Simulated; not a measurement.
# SiPH (singlet): correlated methods under varied settings at a displaced geometry (v1)

Aim: run SiPH (singlet) at one geometry under a spread of methods and options, and see what each costs and gives.

Program: an electronic-structure code, Gaussian basis. Level of theory: the settings change from run to run. These are calculated values, not measurements.

7 further runs of the same task are left out: 2 that didn't finish, 5 set aside as unsound or not needed. Runs told in other sessions of the task aren't counted.

### 1 What is computed

The geometry is a PBE0/def2-TZVP stationary point (not a proven minimum) with its atoms shifted at random (size 0.040 Å).

3 atoms, charge 0, spin multiplicity 1.

Atoms are counted from 1 here; the program's logs count them from 0.

Bond lengths: Si1–P2 1.956 Å, Si1–H3 1.431 Å. Angles: P2–Si1–H3 177.8°.

Coordinates:

```
Si   -0.0154   -0.0090    0.1754
P    -0.0163   -0.0252   -1.7801
H     0.0317    0.0342    1.6047
```

### 2 CCSD/def2-TZVP

File in.yaml:

```yaml
crystal:
  periodic: [false, false, false]
  atoms:
    - {symbol: Si, position_ang: [-0.015433, -0.009008, 0.175440]}
    - {symbol: P, position_ang: [-0.016266, -0.025151, -1.780113]}
    - {symbol: H, position_ang: [0.031698, 0.034159, 1.604673]}
basis:
  gaussian: {orbitals: def2-TZVP}
magnetization: {spin_polarized: false}
hamiltonian: {xc: {name: B3LYP}}
correlation: {method: ccsd, electrons: outside_noble_gas}
```

Command:

```bash
$ dft run in.yaml --threads 1 --pin off --events-out ev --progress --plain --max-ram 2393MiB
```

Output, cut to the lines that bear on the results:

```text
Functional definition: B3LYP
  name "B3LYP"
  cite "Stephens, Devlin, Chabalowski & Frisch, J. Phys. Chem. 98, 11623 (1994) doi:10.1021/j100096a001"
  cite "Becke, Phys. Rev. A 38, 3098 (1988) doi:10.1103/PhysRevA.38.3098"
  cite "Lee, Yang & Parr, Phys. Rev. B 37, 785 (1988) doi:10.1103/PhysRevB.37.785"
  cite "Vosko, Wilk & Nusair, Can. J. Phys. 58, 1200 (1980) doi:10.1139/p80-159"
[...]
480 factors; integrals over basis functions are off by at most 1.0e-3 eV
[...]
mean field -17181.93786554 eV, -631.4245702228 hartree, gradient 1.7e-6 eV, S^2 0.000000; 0 other end points of the search recorded, 0 dependent functions left out
10 core orbitals not correlated: weight in the atoms' cores, before any rotation towards them, 1.000 or more for the frozen orbitals, at most 0.000 for the correlated occupied ones
reference -17147.55828263 eV, -630.1611438544 hartree; 5, 5 occupied and 65, 65 virtual orbitals, 480 factors
second order -7.34184444 eV of doubles, -0.29075302 eV of singles
cycle   1  -7.36577222 eV  change    2.5e-1 eV  update   1.2e-1
[...]
cycle  11  -7.79495154 eV  change   -5.2e-6 eV  update   4.7e-6
Total energy: -17155.35323418 eV, -630.4476030399 hartree
```

Wall time 2.4 s (1 thread of Arm Neoverse V1, shared host).

From the report: correlation -7.7950 eV; T1 0.011; largest double amplitude 0.10. The orbitals are Kohn-Sham ones, so correlation energy and T1 don't compare with those on Hartree-Fock orbitals.

### 3 CCSDT/6-31G

in.yaml: that of step 2 with these lines changed.

```diff
@@ -7,5 +7,7 @@
 basis:
-  gaussian: {orbitals: def2-TZVP}
+  gaussian: {orbitals: 6-31G}
 magnetization: {spin_polarized: false}
-hamiltonian: {xc: {name: B3LYP}}
-correlation: {method: ccsd, electrons: outside_noble_gas}
+hamiltonian: {xc: {name: PBE}}
+correlation: {method: ccsdt, electrons: outside_noble_gas}
+accuracy: high
+output: {forces: true}
```

The command is unchanged.

Output, cut to the lines that bear on the results:

```text
Functional definition: PBE
  name "PBE"
  cite "Perdew, Burke & Ernzerhof, Phys. Rev. Lett. 77, 3865 (1996) doi:10.1103/PhysRevLett.77.3865"
  parent pbe
[...]
556 factors; integrals over basis functions are off by at most 3.3e-9 eV
[...]
mean field -17170.32497452 eV, -630.9978043492 hartree, gradient 7.5e-9 eV, S^2 0.000000; 0 other end points of the search recorded, 0 dependent functions left out
10 core orbitals not correlated: weight in the atoms' cores, before any rotation towards them, 1.000 or more for the frozen orbitals, at most 0.000 for the correlated occupied ones
reference -17144.84337523 eV, -630.0613728476 hartree; 5, 5 occupied and 13, 13 virtual orbitals, 556 factors
second order -3.86514310 eV of doubles, -0.23643900 eV of singles
cycle   1  -3.77461624 eV  change    3.1e-1 eV  update   1.2e-1
[...]
cycle  25  -4.28884501 eV  change   2.7e-10 eV  update  1.7e-10
[...]
Total energy: -17149.13222025 eV, -630.2189849948 hartree
Atom 0 at    -0.015433    -0.009008     0.175440 Å, force    -0.034659    -0.009921     1.687836 eV/Å
Atom 1 at    -0.016266    -0.025151    -1.780113 Å, force    -0.007059    -0.030172    -3.189445 eV/Å
Atom 2 at     0.031698     0.034159     1.604673 Å, force     0.041718     0.040094     1.501609 eV/Å
Dipole moment:     0.009434     0.010185     0.479883 e Å
```

Run time: 4.9 s. Hardware: 1 thread of Arm Neoverse V1, shared host.

From the report: correlation -4.2888 eV; T1 0.016; largest double amplitude 0.16. The orbitals are Kohn-Sham ones, so correlation energy and T1 don't compare with those on Hartree-Fock orbitals.

### 4 BCCD(T) on UHF/cc-pVDZ

File in.yaml:

```yaml
crystal:
  periodic: [false, false, false]
  atoms:
    - {symbol: Si, position_ang: [-0.015433, -0.009008, 0.175440]}
    - {symbol: P, position_ang: [-0.016266, -0.025151, -1.780113]}
    - {symbol: H, position_ang: [0.031698, 0.034159, 1.604673]}
basis:
  gaussian: {orbitals: cc-pVDZ}
magnetization: {spin_polarized: true, initial_magnetization: 0}
correlation: {method: bccd_t, electrons: valence}
output: {forces: true}
```

Launched as before.

Output, cut to the lines that bear on the results:

```text
Functional definition: HF
  name "HF"
  cite "Fock, Z. Phys. 61, 126 (1930) doi:10.1007/BF01340294"
  parent pbe
[...]
421 factors; integrals over basis functions are off by at most 9.1e-4 eV
[...]
mean field -17147.95399493 eV, -630.1756860130 hartree, gradient 1.3e-6 eV, S^2 0.688613; 5 other end points of the search recorded, 0 dependent functions left out
determinant -17147.95399493 eV, -630.1756860130 hartree, with singles and doubles -17154.08780574 eV, -630.4010994027 hartree
determinant -17145.30610398 eV, -630.0783778155 hartree, with singles and doubles -17150.72017469 eV, -630.2773412441 hartree
determinant -17145.28493082 eV, -630.0775997161 hartree, with singles and doubles -17150.70425461 eV, -630.2767561921 hartree
10 core orbitals not correlated: weight in the atoms' cores, before any rotation towards them, 1.000 or more for the frozen orbitals, at most 0.000 for the correlated occupied ones
reference -17147.95399493 eV, -630.1756860130 hartree; 5, 5 occupied and 26, 26 virtual orbitals, 421 factors
second order -4.86323474 eV of doubles, -0.00000000 eV of singles
cycle   1  -6.11950756 eV  change    1.4e-2 eV  update   6.3e-2
[...]
cycle  16  -6.15113117 eV  change    8.6e-7 eV  update   7.2e-7
perturbative correction -0.41131956 eV, -0.0151157150 hartree
[...]
Total energy: -17154.51644566 eV, -630.4168516290 hartree
Atom 0 at    -0.015433    -0.009008     0.175440 Å, force    -0.018849    -0.011388     0.165815 eV/Å
Atom 1 at    -0.016266    -0.025151    -1.780113 Å, force    -0.009062    -0.016980    -1.364138 eV/Å
Atom 2 at     0.031698     0.034159     1.604673 Å, force     0.027911     0.028368     1.198324 eV/Å
Dipole moment:     0.005199     0.006798     0.413183 e Å
```

Wall time 4.7 s (1 thread of Arm Neoverse V1, shared host).

From the report: ⟨S²⟩ of the determinant 0.689 (pure singlet: 0.00); correlation -6.5625 eV; largest double amplitude 0.12. 

### 5 CASSCF(2,3)/def2-SVP

File in.yaml:

```yaml
crystal:
  periodic: [false, false, false]
  atoms:
    - {symbol: Si, position_ang: [-0.015433, -0.009008, 0.175440]}
    - {symbol: P, position_ang: [-0.016266, -0.025151, -1.780113]}
    - {symbol: H, position_ang: [0.031698, 0.034159, 1.604673]}
basis:
  gaussian: {orbitals: def2-SVP}
correlation: {active_space: {window: {electrons: 2, orbitals: 3}, states: [{multiplicity: 1, weights: [1, 0.5, 1]}], root: 0}}
accuracy: high
scf: {lower_state_search: off}
```

Launched as before.

Output, cut to the lines that bear on the results:

```text
Functional definition: HF
  name "HF"
  cite "Fock, Z. Phys. 61, 126 (1930) doi:10.1007/BF01340294"
  parent pbe
[...]
667 factors; integrals over basis functions are off by at most 3.3e-9 eV
[...]
mean field -17142.24016203 eV, -629.9657065270 hartree, gradient 2.8e-8 eV, S^2 0.000000; 0 other end points of the search recorded, 0 dependent functions left out
reference -17142.24016203 eV, -629.9657065270 hartree; 15, 15 occupied and 26, 26 virtual orbitals, 667 factors
state -17142.16736031 eV, -629.9630311132 hartree
state -17139.13057567 eV, -629.8514313359 hartree
state -17137.85775098 eV, -629.8046558912 hartree
Total energy: -17142.16736031 eV, -629.9630311132 hartree
Checks for a lower state left out: stability, starts, cluster_reference, orbital_swaps, neighbouring_geometries, increment
```

It took 1.4 s on 1 thread of Arm Neoverse V1, shared host.

From the report: 9 determinants; active occupations (of the averaged states) 1.40, 0.40, 0.20.

### 6 CCSD(T) on RHF/cc-pVTZ

File in.yaml:

```yaml
crystal:
  periodic: [false, false, false]
  atoms:
    - {symbol: Si, position_ang: [-0.015433, -0.009008, 0.175440]}
    - {symbol: P, position_ang: [-0.016266, -0.025151, -1.780113]}
    - {symbol: H, position_ang: [0.031698, 0.034159, 1.604673]}
basis:
  gaussian: {orbitals: cc-pVTZ}
magnetization: {spin_polarized: false}
correlation: {method: ccsd_t, electrons: valence, diis_vectors: 12}
accuracy: high
output: {forces: true}
```

Same command.

Output, cut to the lines that bear on the results:

```text
Functional definition: HF
  name "HF"
  cite "Fock, Z. Phys. 61, 126 (1930) doi:10.1007/BF01340294"
  parent pbe
[...]
1166 factors; integrals over basis functions are off by at most 3.7e-9 eV
[...]
mean field -17148.38072325 eV, -630.1913679895 hartree, gradient 8.6e-8 eV, S^2 0.000000; 0 other end points of the search recorded, 0 dependent functions left out; unrestricted orbitals would lower it
10 core orbitals not correlated: weight in the atoms' cores, before any rotation towards them, 1.000 or more for the frozen orbitals, at most 0.000 for the correlated occupied ones
reference -17148.38072325 eV, -630.1913679895 hartree; 5, 5 occupied and 67, 67 virtual orbitals, 1166 factors
second order -7.07710465 eV of doubles, -0.00000000 eV of singles
cycle   1  -7.23214067 eV  change   -1.6e-1 eV  update   1.0e-1
[...]
cycle  23  -7.61409485 eV  change   5.6e-10 eV  update  6.3e-10
perturbative correction -0.55102945 eV, -0.0202499588 hartree
[...]
Total energy: -17156.54584755 eV, -630.4914307730 hartree
Atom 0 at    -0.015433    -0.009008     0.175440 Å, force    -0.010879    -0.009911    -0.323308 eV/Å
Atom 1 at    -0.016266    -0.025151    -1.780113 Å, force    -0.009794    -0.012163    -0.697647 eV/Å
Atom 2 at     0.031698     0.034159     1.604673 Å, force     0.020673     0.022074     1.020955 eV/Å
Dipole moment:     0.005581     0.007431     0.460312 e Å
```

Wall time 19 s (1 thread of Arm Neoverse V1, shared host); peak memory 0.42 GiB.

From the report: correlation -8.1651 eV; T1 0.023; largest double amplitude 0.11.

### 7 All runs side by side

```
                                           level         correlated  functions  energy (eV)   time
              CCSD/def2-TZVP (on B3LYP orbitals)  outside noble gas         80  -17155.3532  2.4 s
                   CCSDT/6-31G (on PBE orbitals)  outside noble gas         28  -17149.1322  4.9 s
                          BCCD(T) on UHF/cc-pVDZ            valence         41  -17154.5164  4.7 s
CASSCF(2,3)/def2-SVP (lowest root of an average)                            41  -17142.1674  1.4 s
                          CCSD(T) on RHF/cc-pVTZ            valence         82  -17156.5458   19 s
```

### 8 Summary of results

| quantity | value |
| --- | --- |
| runs | 5 |
| quickest | CASSCF(2,3)/def2-SVP (lowest root of an average), 1.4 s |
| slowest | CCSD(T) on RHF/cc-pVTZ, 19 s |

In words: Total energies in different bases, with other cores or another treatment of relativity can't be set against each other. CCSD(T) on RHF/cc-pVTZ took 14 times as long as CASSCF(2,3)/def2-SVP (lowest root of an average); the jobs differ in more than the method.
